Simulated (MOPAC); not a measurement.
Job for MOPAC: PM3 on PH3 (SMILES P).

```
PM3 1SCF PRECISE CHARGE=0 THREADS=1
H3P

P      0.11014149 1    -0.29786893 1     0.05658711 1
H      1.35459819 1    -0.92604765 1     0.31148296 1
H      0.32097764 1    -0.24325078 1    -1.34628937 1
H      0.62145483 1     1.00530653 1     0.27668708 1
```

Output:

```
*******************************************************************************
 **                                                                           **
 **                              MOPAC v23.2.5                                **
 **                                                                           **
 *******************************************************************************
 ** MOPAC's Digital Object Identifier: https://doi.org/10.5281/zenodo.6511958 **
 **                                                                           **
 ** Please cite the open-source release paper for use of this MOPAC version:  **
 ** J. E. Moussa and J. J. P. Stewart (2026)                                  **
 ** MOPAC: An open-source semiempirical molecular orbital program             **
 ** J. Open Source Softw., 11(119), 8025, https://doi.org/10.21105/joss.08025 **
 *******************************************************************************

                              PM3 CALCULATION RESULTS

 *******************************************************************************
 *  PM3        - The PM3 Hamiltonian to be used
 *
 *
 *
 *                 CHARGE ON SYSTEM = 0
 *
 *
 *
 *  PRECISE    - TIGHTER CRITERIA TO BE USED
 *  1SCF       - DO 1 SCF AND THEN STOP
 *  THREADS=1  - MULTI-THREADING NOT USED
 *  T=         - A TIME OF 172800.0 SECONDS REQUESTED
 *  DUMP=N     - RESTART FILE WRITTEN EVERY 7200.0 SECONDS REQUESTED
 *******************************************************************************
PM3 1SCF PRECISE CHARGE=0 THREADS=1
 H3P

   ATOM   CHEMICAL          X               Y               Z
  NUMBER   SYMBOL      (ANGSTROMS)     (ANGSTROMS)     (ANGSTROMS)

     1       P          0.11014149  *  -0.29786893  *   0.05658711  *
     2       H          1.35459819  *  -0.92604765  *   0.31148296  *
     3       H          0.32097764  *  -0.24325078  *  -1.34628937  *
     4       H          0.62145483  *   1.00530653  *   0.27668708  *



          CARTESIAN COORDINATES

    NO.       ATOM           X           Y           Z

     1         P          0.1101     -0.2979      0.0566
     2         H          1.3546     -0.9260      0.3115
     3         H          0.3210     -0.2433     -1.3463
     4         H          0.6215      1.0053      0.2767

  H: (PM3): J. J. P. STEWART, J. COMP. CHEM. 10, 209 (1989).
  P: (PM3): J. J. P. STEWART, J. COMP. CHEM. 10, 209 (1989).

           Empirical Formula: H3 P  =     4 atoms



      MOLECULAR POINT GROUP   :   C3v


      RHF CALCULATION, NO. OF DOUBLY OCCUPIED LEVELS = 4


 -------------------------------------------------------------------------------
 PM3 1SCF PRECISE CHARGE=0 THREADS=1
 H3P



     1SCF WAS SPECIFIED, SO BFGS WAS NOT USED
     SCF FIELD WAS ACHIEVED


                              PM3 CALCULATION
                                                       MOPAC v23.2.5 Linux




          FINAL HEAT OF FORMATION =          3.05643 KCAL/MOL =      12.78811 KJ/MOL


          COSMO AREA              =         62.07 SQUARE ANGSTROMS
          COSMO VOLUME            =         44.35 CUBIC ANGSTROMS

          IONIZATION POTENTIAL    =          9.147626 EV
          HOMO LUMO ENERGIES (EV) =         -9.148  1.394
          NO. OF FILLED LEVELS    =          4
          MOLECULAR WEIGHT        =         33.9975         POINT GROUP:  C3v

          MOLECULAR DIMENSIONS (Angstroms)

            Atom       Atom       Distance
            H     4    H     3     2.06960
            H     3    H     2     1.79025
            H     2    P     1     0.76455


          SCF CALCULATIONS        =          1





   ATOM   CHEMICAL          X               Y               Z
  NUMBER   SYMBOL      (ANGSTROMS)     (ANGSTROMS)     (ANGSTROMS)

     1       P          0.11014149  *  -0.29786893  *   0.05658711  *
     2       H          1.35459819  *  -0.92604765  *   0.31148296  *
     3       H          0.32097764  *  -0.24325078  *  -1.34628937  *
     4       H          0.62145483  *   1.00530653  *   0.27668708  *

                             CARTESIAN COORDINATES

   1    P        0.110141490    -0.297868930     0.056587110
   2    H        1.354598190    -0.926047650     0.311482960
   3    H        0.320977640    -0.243250780    -1.346289370
   4    H        0.621454830     1.005306530     0.276687080


           Empirical Formula: H3 P  =     4 atoms



      MOLECULAR POINT GROUP   :   C3v


                  EIGENVALUES
 -25.66335 -12.32530 -12.32446  -9.14763   1.39409   1.39456   1.47901


              NET ATOMIC CHARGES AND DIPOLE CONTRIBUTIONS

  ATOM NO.   TYPE          CHARGE      No. of ELECS.   s-Pop       p-Pop
    1          P           0.440748        4.5593     1.70740     2.85186
    2          H          -0.147010        1.1470     1.14701
    3          H          -0.146730        1.1467     1.14673
    4          H          -0.147008        1.1470     1.14701
 DIPOLE           X         Y         Z       TOTAL
 POINT-CHG.    -1.388    -0.515     0.653     1.619
 HYBRID         2.244     0.833    -1.054     2.615
 SUM            0.855     0.318    -0.401     0.997


          ATOMIC ORBITAL ELECTRON POPULATIONS

     Atom    s        px        py        pz
    1  P   1.70740   1.10215   0.86320   0.88650
    2  H   1.14701
    3  H   1.14673
    4  H   1.14701

 **********************
 *                    *
 * JOB ENDED NORMALLY *
 *                    *
 **********************




 == MOPAC DONE ==
```

The run finished.

Cost: around 0.020 core-seconds (rough).
